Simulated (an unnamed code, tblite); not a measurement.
# The cluster SiMo2: spin-state energies by level

Aim: set other spin states of the cluster SiMo2 against its singlet, on many levels of theory.

Computed with the unnamed code, Gaussian basis. Level: as each input shows.

Plan: triplet, relaxed (GFN1-xTB, GFN2-xTB, PBE0-D4/def2-TZVP, PBE-D4/def2-TZVP, r2SCAN-D4/def2-TZVP, r2SCAN0-D4/def2-TZVP, PBE-QIDH/def2-TZVP, B97M-V/def2-TZVP, LC-ωPBE/def2-TZVP, CAM-B3LYP-D4/def2-TZVP, CCSD(T)/def2-TZVPP, MP2/def2-TZVP, RPA/def2-TZVP); quintet, relaxed (GFN1-xTB, GFN2-xTB, PBE0-D4/def2-TZVP, PBE-D4/def2-TZVP, r2SCAN-D4/def2-TZVP, r2SCAN0-D4/def2-TZVP, PBE-QIDH/def2-TZVP, B97M-V/def2-TZVP, LC-ωPBE/def2-TZVP, CAM-B3LYP-D4/def2-TZVP, CCSD(T)/def2-TZVPP, MP2/def2-TZVP, RPA/def2-TZVP); broken-symmetry singlet, at the geometry of the singlet (PBE0-D4/def2-TZVP, PBE-D4/def2-TZVP, r2SCAN-D4/def2-TZVP); the singlet's energies come from earlier runs.

1 further run of the same task is left out (it didn't finish). Runs told in other sessions of the task aren't counted.

## Step 1: The relaxed structure

The singlet was relaxed beforehand with r2SCAN-D4/def2-TZVP. At that level it is the lowest of the isomers that a small search found.

3 atoms, charge 0, spin multiplicity 1.

Atoms are counted from 1 here; the program's logs count them from 0.

Bond lengths: Mo1–Si3 2.392 Å, Mo2–Si3 2.392 Å. Angles: Mo1–Si3–Mo2 49.6°.

Mo takes a core potential in the def2 sets. No spin-orbit coupling is included.

## Step 2: Relaxing the triplet

File in.yaml:

```yaml
crystal:
  periodic: [false, false, false]
  atoms:
    - {symbol: Mo, position_ang: [0.255882, -0.368974, -1.152287]}
    - {symbol: Mo, position_ang: [-1.187664, -0.252123, 0.235109]}
    - {symbol: Si, position_ang: [0.931782, 0.621106, 0.917178]}
basis:
  gaussian: {orbitals: def2-TZVP}
magnetization: {spin_polarized: true, initial_magnetization: 2}
hamiltonian: {xc: r2scan, dispersion: d4}
scf: {lower_state_search: "off"}
output: {orbitals: {seedname: orbitals}}
relax: {f_tol: 0.02, max_steps: 100}
```

On the command line:

```sh
> dft run in.yaml --threads 4 --pin off --events-out ev --progress --plain --max-ram 3916MiB
```

The program printed, cut to the lines that bear on the results:

```text
Functional definition: r2SCAN
  name "r2SCAN"
  cite "Furness, Kaplan, Ning, Perdew & Sun, J. Phys. Chem. Lett. 11, 8208 (2020) doi:10.1021/acs.jpclett.0c02405"
  cite "Furness, Kaplan, Ning, Perdew & Sun, J. Phys. Chem. Lett. 11, 9248 (2020) doi:10.1021/acs.jpclett.0c03077"
  parent r2scan
[...]
868 factors; their error is unknown
[...]
mean field -11587.41220631 eV, -425.8295443519 hartree, gradient 1.3e-6 eV, S^2 2.016711; 0 other end points of the search recorded, 0 dependent functions left out
[...]
reference -11587.41223025 eV, -425.8295452317 hartree; 22, 20 occupied and 95, 97 virtual orbitals, 868 factors
[...]
WARN: the results are in doubt because the forces break the atoms' symmetry
[...]
relax step   5: F+E_penalty+E_count = -11587.59412840 eV  Δ(F+E_penalty+E_count) = -2.873e-5 eV  max|allowed force component| = 1.086e-3 eV/Å  Δτ_max = 0.0009 Å  (39 SCF iters, accepted)
Total energy: -11587.59415208 eV, -425.8362307354 hartree
Atom 0 at     0.293592    -0.370587    -1.184784 Å, force     0.000935    -0.000148    -0.001086 eV/Å
Atom 1 at    -1.222341    -0.248263     0.271177 Å, force    -0.000503     0.000271     0.001082 eV/Å
Atom 2 at     0.928749     0.618859     0.913606 Å, force    -0.000432    -0.000123     0.000004 eV/Å
Dipole moment:    -0.360190    -0.246235    -0.370526 e Å
Checks for a lower state left out: stability, starts, cluster_reference, orbital_swaps, neighbouring_geometries, increment
```

Wall time 21 s (4 threads of AMD EPYC 7B13, shared host).

Along the way:

```csv
step,energy from step 1 (eV),largest force component (eV/Å)
1,0.0000,2.5764
2,-0.1140,0.9413
3,-0.1536,0.2998
4,-0.1576,0.0270
5,-0.1577,0.0011
```

Close pairs (by a distance rule), those that changed most:

```csv
bond,before (Å),after (Å),change (Å)
Mo1–Mo2,2.006,2.105,+0.100
Mo2–Si3,2.392,2.407,+0.015
Mo1–Si3,2.392,2.405,+0.014
```

## Step 3: Triplet, GFN1-xTB

Tight binding, by tblite at 300 K electronic temperature and without a spin-polarisation term:

```python
tblite.interface.Calculator('GFN1-xTB', numbers, positions, charge=0, uhf=2).singlepoint()
```

Energy -156.6625 eV.

## Step 4: Triplet, GFN2-xTB

Tight binding, by tblite at 300 K electronic temperature and without a spin-polarisation term:

```python
tblite.interface.Calculator('GFN2-xTB', numbers, positions, charge=0, uhf=2).singlepoint()
```

Energy -151.5351 eV.

## Step 5: Triplet, PBE0-D4/def2-TZVP

start.molden holds the orbitals of an earlier run on this state, given as this run's starting guess.

File in.yaml:

```yaml
crystal:
  periodic: [false, false, false]
  atoms:
    - {symbol: Mo, position_ang: [0.293592, -0.370587, -1.184784]}
    - {symbol: Mo, position_ang: [-1.222341, -0.248263, 0.271177]}
    - {symbol: Si, position_ang: [0.928749, 0.618859, 0.913606]}
basis:
  gaussian: {orbitals: def2-TZVP, initial_orbitals: start.molden}
magnetization: {spin_polarized: true, initial_magnetization: 2}
hamiltonian: {xc: pbe0, dispersion: d4}
output: {orbitals: {seedname: orbitals}}
```

Launched as before.

The program printed, cut to the lines that bear on the results:

```text
Functional definition: PBE0
  name "PBE0"
  cite "Adamo & Barone, J. Chem. Phys. 110, 6158 (1999) doi:10.1063/1.478522"
  cite "Perdew, Burke & Ernzerhof, Phys. Rev. Lett. 77, 3865 (1996) doi:10.1103/PhysRevLett.77.3865"
  parent pbe
[...]
1024 factors; their error is unknown
[...]
mean field -11582.07739667 eV, -425.6334937134 hartree, gradient 7.1e-6 eV, S^2 2.333505; 19 other end points of the search recorded, 0 dependent functions left out
reference -11582.07742237 eV, -425.6334946580 hartree; 22, 20 occupied and 95, 97 virtual orbitals, 1024 factors
Total energy: -11582.20080341 eV, -425.6380288276 hartree
```

Wall time 24 s (4 threads of AMD EPYC 7B13, shared host).

Report: HOMO -4.87 eV, LUMO -2.88 eV (over both spins); ⟨S²⟩ 2.334 (pure: 2.00); the next solution that the search met lies 0.002 eV higher. Doubts: spin contamination.

## Step 6: Triplet, PBE-D4/def2-TZVP

in.yaml, as its differences from that of step 5:

```diff
@@ -9,3 +9,4 @@
 magnetization: {spin_polarized: true, initial_magnetization: 2}
-hamiltonian: {xc: pbe0, dispersion: d4}
+hamiltonian: {xc: pbe, dispersion: d4}
+scf: {omitted_lower_state_checks: [starts]}
 output: {orbitals: {seedname: orbitals}}
```

Launched as before.

The program printed, cut to the lines that bear on the results:

```text
Functional definition: PBE
  name "PBE"
  cite "Perdew, Burke & Ernzerhof, Phys. Rev. Lett. 77, 3865 (1996) doi:10.1103/PhysRevLett.77.3865"
  parent pbe
[...]
868 factors; their error is unknown
[...]
mean field -11584.68569154 eV, -425.7293467821 hartree, gradient 8.0e-6 eV, S^2 2.012034; 0 other end points of the search recorded, 0 dependent functions left out
reference -11584.68572589 eV, -425.7293480443 hartree; 22, 20 occupied and 95, 97 virtual orbitals, 868 factors
Total energy: -11584.83195761 eV, -425.7347219610 hartree
Checks for a lower state left out: starts
```

Wall time 4.2 s (4 threads of AMD EPYC 7B13, shared host).

Report: HOMO -3.93 eV, LUMO -4.15 eV (over both spins; with the spin held, an empty level of the minority spin lies below the top filled one); ⟨S²⟩ 2.012 (pure: 2.00).

## Step 7: Triplet, r2SCAN-D4/def2-TZVP

in.yaml, as its differences from that of step 6:

```diff
@@ -9,3 +9,3 @@
 magnetization: {spin_polarized: true, initial_magnetization: 2}
-hamiltonian: {xc: pbe, dispersion: d4}
+hamiltonian: {xc: r2scan, dispersion: d4}
 scf: {omitted_lower_state_checks: [starts]}
```

The command is unchanged.

The program printed, cut to the lines that bear on the results:

```text
Functional definition: r2SCAN
  name "r2SCAN"
  cite "Furness, Kaplan, Ning, Perdew & Sun, J. Phys. Chem. Lett. 11, 8208 (2020) doi:10.1021/acs.jpclett.0c02405"
  cite "Furness, Kaplan, Ning, Perdew & Sun, J. Phys. Chem. Lett. 11, 9248 (2020) doi:10.1021/acs.jpclett.0c03077"
  parent r2scan
[...]
868 factors; their error is unknown
[...]
mean field -11587.56984643 eV, -425.8353375195 hartree, gradient 6.8e-7 eV, S^2 2.077903; 0 other end points of the search recorded, 0 dependent functions left out
reference -11587.56987011 eV, -425.8353383896 hartree; 22, 20 occupied and 95, 97 virtual orbitals, 868 factors
Total energy: -11587.59413638 eV, -425.8362301587 hartree
Checks for a lower state left out: starts
```

Run time: 13 s. Hardware: 4 threads of AMD EPYC 7B13, shared host.

Report: HOMO -4.27 eV, LUMO -3.70 eV (over both spins); ⟨S²⟩ 2.078 (pure: 2.00).

## Step 8: Triplet, r2SCAN0-D4/def2-TZVP

in.yaml, as its differences from that of step 7:

```diff
@@ -9,3 +9,3 @@
 magnetization: {spin_polarized: true, initial_magnetization: 2}
-hamiltonian: {xc: r2scan, dispersion: d4}
+hamiltonian: {xc: {name: r2SCAN0}, dispersion: d4}
 scf: {omitted_lower_state_checks: [starts]}
```

The command is unchanged.

The program printed, cut to the lines that bear on the results:

```text
Functional definition: r2SCAN0
  name "r2SCAN0"
  cite "Bursch, Neugebauer, Ehlert & Grimme, J. Chem. Phys. 156, 134105 (2022) doi:10.1063/5.0086040"
  cite "Furness, Kaplan, Ning, Perdew & Sun, J. Phys. Chem. Lett. 11, 8208 (2020) doi:10.1021/acs.jpclett.0c02405"
  cite "Furness, Kaplan, Ning, Perdew & Sun, J. Phys. Chem. Lett. 11, 9248 (2020) doi:10.1021/acs.jpclett.0c03077"
  parent r2scan
[...]
1024 factors; their error is unknown
[...]
mean field -11584.01551864 eV, -425.7047183821 hartree, gradient 6.4e-6 eV, S^2 2.687907; 0 other end points of the search recorded, 0 dependent functions left out
reference -11584.01553683 eV, -425.7047190507 hartree; 22, 20 occupied and 95, 97 virtual orbitals, 1024 factors
Total energy: -11584.04909004 eV, -425.7059521087 hartree
Checks for a lower state left out: starts
```

Wall time 12 s (4 threads of AMD EPYC 7B13, shared host).

HOMO -5.04 eV, LUMO -2.67 eV (over both spins); ⟨S²⟩ 2.688 (pure: 2.00). Doubts: spin contamination.

## Step 9: Triplet, PBE-QIDH/def2-TZVP

in.yaml, as its differences from that of step 8:

```diff
@@ -9,4 +9,3 @@
 magnetization: {spin_polarized: true, initial_magnetization: 2}
-hamiltonian: {xc: {name: r2SCAN0}, dispersion: d4}
+hamiltonian: {xc: {name: PBE-QIDH}}
 scf: {omitted_lower_state_checks: [starts]}
-output: {orbitals: {seedname: orbitals}}
```

The command is unchanged.

The program printed, cut to the lines that bear on the results:

```text
Functional definition: PBE-QIDH
  name "PBE-QIDH"
  cite "Brémond, Sancho-García, Pérez-Jiménez & Adamo, J. Chem. Phys. 141, 031101 (2014) doi:10.1063/1.4890314"
  cite "Perdew, Burke & Ernzerhof, Phys. Rev. Lett. 77, 3865 (1996) doi:10.1103/PhysRevLett.77.3865"
[...]
928 factors; integrals over basis functions are off by at most 7.1e-4 eV
[...]
mean field -11564.00514723 eV, -424.9693507963 hartree, gradient 5.7e-8 eV, S^2 3.860524; 0 other end points of the search recorded, 0 dependent functions left out
5 core orbitals not correlated: weight in the atoms' cores, before any rotation towards them, 1.000 or more for the frozen orbitals, at most 0.000 for the correlated occupied ones
reference -11564.00515792 eV, -424.9693511892 hartree; 17, 15 occupied and 95, 97 virtual orbitals, 928 factors
second order -30.12677632 eV of doubles, -0.00000000 eV of singles
Total energy: -11574.04741669 eV, -425.3383973922 hartree
Checks for a lower state left out: starts
```

Run time: 10 s. Hardware: 4 threads of AMD EPYC 7B13, shared host.

Report: ⟨S²⟩ 3.861 (pure: 2.00). Doubts: spin contamination.

## Step 10: Triplet, B97M-V/def2-TZVP

in.yaml, as its differences from that of step 9:

```diff
@@ -9,3 +9,4 @@
 magnetization: {spin_polarized: true, initial_magnetization: 2}
-hamiltonian: {xc: {name: PBE-QIDH}}
+hamiltonian: {xc: {name: B97M-V}}
 scf: {omitted_lower_state_checks: [starts]}
+output: {orbitals: {seedname: orbitals}}
```

Same command.

The program printed, cut to the lines that bear on the results:

```text
Functional definition: B97M-V
  name "B97M-V"
  cite "Mardirossian & Head-Gordon, J. Chem. Phys. 142, 074111 (2015) doi:10.1063/1.4907719"
  cite "Becke, J. Chem. Phys. 107, 8554 (1997) doi:10.1063/1.475007"
  cite "Vydrov & Van Voorhis, J. Chem. Phys. 133, 244103 (2010) doi:10.1063/1.3521275"
  # Of w^i u^j: cxij and so on, Table III.
[...]
  gx(w, u) = cx00 + cx01*u + cx02*u^2 + (cx10 + cx11*u)*w
[...]
      + integral(e_c_pw_mod_opposite_spin*gos(b97_w_opposite, b97_u_opposite)) + vv10(b, c)
[...]
868 factors; their error is unknown
[...]
mean field -11584.17465432 eV, -425.7105665106 hartree, gradient 6.8e-6 eV, S^2 2.017899; 0 other end points of the search recorded, 0 dependent functions left out
reference -11584.17470454 eV, -425.7105683560 hartree; 22, 20 occupied and 95, 97 virtual orbitals, 868 factors
Total energy: -11584.17470454 eV, -425.7105683560 hartree
Checks for a lower state left out: starts
```

It took 19 s on 4 threads of AMD EPYC 7B13, shared host.

From the report: HOMO -4.10 eV, LUMO -3.93 eV (over both spins); ⟨S²⟩ 2.018 (pure: 2.00).

## Step 11: Triplet, LC-ωPBE/def2-TZVP

in.yaml, as its differences from that of step 10:

```diff
@@ -9,3 +9,3 @@
 magnetization: {spin_polarized: true, initial_magnetization: 2}
-hamiltonian: {xc: {name: B97M-V}}
+hamiltonian: {xc: {name: LC-wPBE}}
 scf: {omitted_lower_state_checks: [starts]}
```

The command is unchanged.

The program printed, cut to the lines that bear on the results:

```text
Functional definition: LC-wPBE
  name "LC-wPBE"
  cite "Vydrov & Scuseria, J. Chem. Phys. 125, 234109 (2006) doi:10.1063/1.2409292"
  cite "Heyd & Scuseria, J. Chem. Phys. 120, 7274 (2004) doi:10.1063/1.1668634"
  cite "Ernzerhof & Perdew, J. Chem. Phys. 109, 3313 (1998) doi:10.1063/1.476928"
  cite "Perdew, Burke & Ernzerhof, Phys. Rev. Lett. 77, 3865 (1996) doi:10.1103/PhysRevLett.77.3865"
  parent pbe
[...]
868 factors; their error is unknown
323 factors; integrals over basis functions are off by at most 2.8e-5 eV
[...]
mean field -11581.86735741 eV, -425.6257749132 hartree, gradient 7.1e-6 eV, S^2 2.924067; 0 other end points of the search recorded, 0 dependent functions left out
reference -11581.86735741 eV, -425.6257749133 hartree; 22, 20 occupied and 95, 97 virtual orbitals, 868 factors
Total energy: -11581.86735741 eV, -425.6257749133 hartree
Checks for a lower state left out: starts
```

Wall time 6.5 s (4 threads of AMD EPYC 7B13, shared host).

From the report: HOMO -6.98 eV, LUMO -0.52 eV (over both spins); ⟨S²⟩ 2.924 (pure: 2.00). Doubts: spin contamination.

## Step 12: Triplet, CAM-B3LYP-D4/def2-TZVP

in.yaml, as its differences from that of step 11:

```diff
@@ -9,3 +9,3 @@
 magnetization: {spin_polarized: true, initial_magnetization: 2}
-hamiltonian: {xc: {name: LC-wPBE}}
+hamiltonian: {xc: {name: CAM-B3LYP}, dispersion: d4}
 scf: {omitted_lower_state_checks: [starts]}
```

Launched as before.

The program printed, cut to the lines that bear on the results:

```text
Functional definition: CAM-B3LYP
  name "CAM-B3LYP"
  cite "Yanai, Tew & Handy, Chem. Phys. Lett. 393, 51 (2004) doi:10.1016/j.cplett.2004.06.011"
  cite "Iikura, Tsuneda, Yanai & Hirao, J. Chem. Phys. 115, 3540 (2001) doi:10.1063/1.1383587"
  cite "Becke, Phys. Rev. A 38, 3098 (1988) doi:10.1103/PhysRevA.38.3098"
  cite "Lee, Yang & Parr, Phys. Rev. B 37, 785 (1988) doi:10.1103/PhysRevB.37.785"
[...]
1003 factors; their error is unknown
238 factors; integrals over basis functions are off by at most 2.1e-5 eV
[...]
mean field -11582.46267953 eV, -425.6476525977 hartree, gradient 8.5e-6 eV, S^2 2.508924; 0 other end points of the search recorded, 0 dependent functions left out
reference -11582.46277075 eV, -425.6476559498 hartree; 22, 20 occupied and 95, 97 virtual orbitals, 1003 factors
Total energy: -11582.59567436 eV, -425.6525400674 hartree
Checks for a lower state left out: starts
```

Wall time 6.5 s (4 threads of AMD EPYC 7B13, shared host).

From the report: HOMO -5.86 eV, LUMO -1.70 eV (over both spins); ⟨S²⟩ 2.509 (pure: 2.00). Doubts: spin contamination.

## Step 13: Triplet, CCSD(T)/def2-TZVPP

File in.yaml:

```yaml
crystal:
  periodic: [false, false, false]
  atoms:
    - {symbol: Mo, position_ang: [0.293592, -0.370587, -1.184784]}
    - {symbol: Mo, position_ang: [-1.222341, -0.248263, 0.271177]}
    - {symbol: Si, position_ang: [0.928749, 0.618859, 0.913606]}
basis:
  gaussian: {orbitals: def2-TZVPP, initial_orbitals: start.molden}
magnetization: {spin_polarized: true, initial_magnetization: 2}
correlation: {method: ccsd_t}
scf: {omitted_lower_state_checks: [starts, cluster_reference]}
output: {orbitals: {seedname: orbitals}}
```

The command is unchanged.

The program printed, cut to the lines that bear on the results:

```text
Functional definition: HF
  name "HF"
  cite "Fock, Z. Phys. 61, 126 (1930) doi:10.1007/BF01340294"
  parent pbe
[...]
1012 factors; integrals over basis functions are off by at most 7.0e-4 eV
[...]
mean field -11533.88114328 eV, -423.8623140700 hartree, gradient 2.0e-6 eV, S^2 5.376357; 0 other end points of the search recorded, 0 dependent functions left out
[...]
reference -11533.88114328 eV, -423.8623140700 hartree; 17, 15 occupied and 132, 134 virtual orbitals, 1012 factors
second order -27.64991614 eV of doubles, -0.00000000 eV of singles
cycle   1  -25.21707548 eV  change     2.4e0 eV  update   3.3e-1
[...]
cycle  33  -28.62581168 eV  change   -1.4e-5 eV  update   5.7e-6
perturbative correction -2.43872807 eV, -0.0896216034 hartree
Total energy: -11564.94568302 eV, -425.0039148492 hartree
Checks for a lower state left out: starts, cluster_reference
```

It took 56 s on 4 threads of AMD EPYC 7B13, shared host; peak memory 2.2 GiB.

From the report: Hartree-Fock HOMO -6.22 eV, LUMO 0.07 eV (over both spins); ⟨S²⟩ 5.376 (pure: 2.00); T1 0.122. Doubts: large T1 diagnostic, spin contamination.

## Step 14: Triplet, MP2/def2-TZVP

File in.yaml:

```yaml
crystal:
  periodic: [false, false, false]
  atoms:
    - {symbol: Mo, position_ang: [0.293592, -0.370587, -1.184784]}
    - {symbol: Mo, position_ang: [-1.222341, -0.248263, 0.271177]}
    - {symbol: Si, position_ang: [0.928749, 0.618859, 0.913606]}
basis:
  gaussian: {orbitals: def2-TZVP, initial_orbitals: start.molden}
magnetization: {spin_polarized: true, initial_magnetization: 2}
correlation: {method: mp2}
scf: {omitted_lower_state_checks: [starts]}
output: {orbitals: {seedname: orbitals}}
```

The command is unchanged.

The program printed, cut to the lines that bear on the results:

```text
Functional definition: HF
  name "HF"
  cite "Fock, Z. Phys. 61, 126 (1930) doi:10.1007/BF01340294"
  parent pbe
[...]
928 factors; integrals over basis functions are off by at most 7.1e-4 eV
[...]
mean field -11533.67662834 eV, -423.8547982849 hartree, gradient 2.5e-6 eV, S^2 5.376697; 0 other end points of the search recorded, 0 dependent functions left out
5 core orbitals not correlated: weight in the atoms' cores, before any rotation towards them, 1.000 or more for the frozen orbitals, at most 0.000 for the correlated occupied ones
reference -11533.67662834 eV, -423.8547982849 hartree; 17, 15 occupied and 95, 97 virtual orbitals, 928 factors
second order -22.69215423 eV of doubles, -0.00000000 eV of singles
Total energy: -11556.36878257 eV, -424.6887195715 hartree
Checks for a lower state left out: starts
```

It took 2.4 s on 4 threads of AMD EPYC 7B13, shared host.

From the report: Hartree-Fock HOMO -6.22 eV, LUMO 0.07 eV (over both spins); ⟨S²⟩ 5.377 (pure: 2.00). Doubts: spin contamination.

## Step 15: Triplet, RPA/def2-TZVP

in.yaml, as its differences from that of step 14:

```diff
@@ -9,4 +9,4 @@
 magnetization: {spin_polarized: true, initial_magnetization: 2}
-correlation: {method: mp2}
+hamiltonian: {xc: pbe}
+correlation: {method: rpa}
 scf: {omitted_lower_state_checks: [starts]}
-output: {orbitals: {seedname: orbitals}}
```

The command is unchanged.

The program printed, cut to the lines that bear on the results:

```text
Functional definition: PBE
  name "PBE"
  cite "Perdew, Burke & Ernzerhof, Phys. Rev. Lett. 77, 3865 (1996) doi:10.1103/PhysRevLett.77.3865"
  parent pbe
[...]
928 factors; integrals over basis functions are off by at most 7.1e-4 eV
[...]
mean field -11584.68567127 eV, -425.7293460371 hartree, gradient 2.8e-6 eV, S^2 2.012034; 0 other end points of the search recorded, 0 dependent functions left out
5 core orbitals not correlated: weight in the atoms' cores, before any rotation towards them, 1.000 or more for the frozen orbitals, at most 0.000 for the correlated occupied ones
reference -11529.53964348 eV, -423.7027668953 hartree; 17, 15 occupied and 95, 97 virtual orbitals, 928 factors
Total energy: -11568.09938528 eV, -425.1198112698 hartree
Checks for a lower state left out: starts
```

Run time: 3.8 s. Hardware: 4 threads of AMD EPYC 7B13, shared host.

⟨S²⟩ 2.012 (pure: 2.00).

## Step 16: Fields of the triplet

Orbitals, density, ELF and potential are computed afterwards from the orbital file.

Frontier orbitals at PBE0-D4/def2-TZVP (alpha spin), with the share of their density that lies nearest to each atom:

```csv
orbital,energy (eV),lies on
HOMO-1,-5.49,"Mo1, Mo2 about 33 % each; Si3 34 %"
HOMO,-4.87,Mo1 47 %; Mo2 36 %; Si3 16 %
LUMO,-2.52,"Mo1, Mo2 about 39 % each; Si3 22 %"
```

ELF in a plane through or near 3 of the atoms.

Values, 10 rows by 14 columns:
```
0.00 0.00 0.00 0.00 0.00 0.01 0.03 0.09 0.11 0.07 0.02 0.00 0.00 0.00
0.00 0.00 0.00 0.02 0.06 0.12 0.15 0.20 0.25 0.17 0.10 0.05 0.01 0.00
0.00 0.03 0.21 0.39 0.51 0.51 0.25 0.29 0.54 0.20 0.09 0.13 0.11 0.01
0.04 0.43 0.79 0.85 0.84 0.80 0.45 0.77 0.39 0.75 0.23 0.29 0.27 0.04
0.19 0.83 0.95 0.87 0.19 0.23 0.57 0.63 0.75 0.49 0.35 0.50 0.39 0.08
0.27 0.87 0.96 0.62 0.75 0.57 0.53 0.37 0.46 0.37 0.51 0.58 0.43 0.08
0.08 0.65 0.89 0.92 0.84 0.81 0.51 0.77 0.06 0.77 0.29 0.36 0.32 0.06
0.01 0.13 0.47 0.64 0.70 0.67 0.32 0.51 0.80 0.40 0.11 0.17 0.16 0.02
0.00 0.00 0.03 0.12 0.25 0.30 0.20 0.19 0.27 0.16 0.08 0.09 0.04 0.00
0.00 0.00 0.00 0.00 0.02 0.05 0.10 0.19 0.24 0.17 0.08 0.02 0.00 0.00
```
The map spans 8.1 Å across and 7.3 Å up, centred on the molecule. Atoms in the plane (x, y in Å): Mo1 (0.7, 1.1), Mo2 (0.7, -1.1), Si3 (-1.4, 0.0).

On the surface of density 0.002 e/bohr³ the electrostatic potential runs from -0.82 V near Si3 to 2.31 V near Mo1.

The spin density lies nearest to Mo2 60 %; Mo1 34 %; Si3 6 % (beta excess).

(Continued in part 2 of 3.)
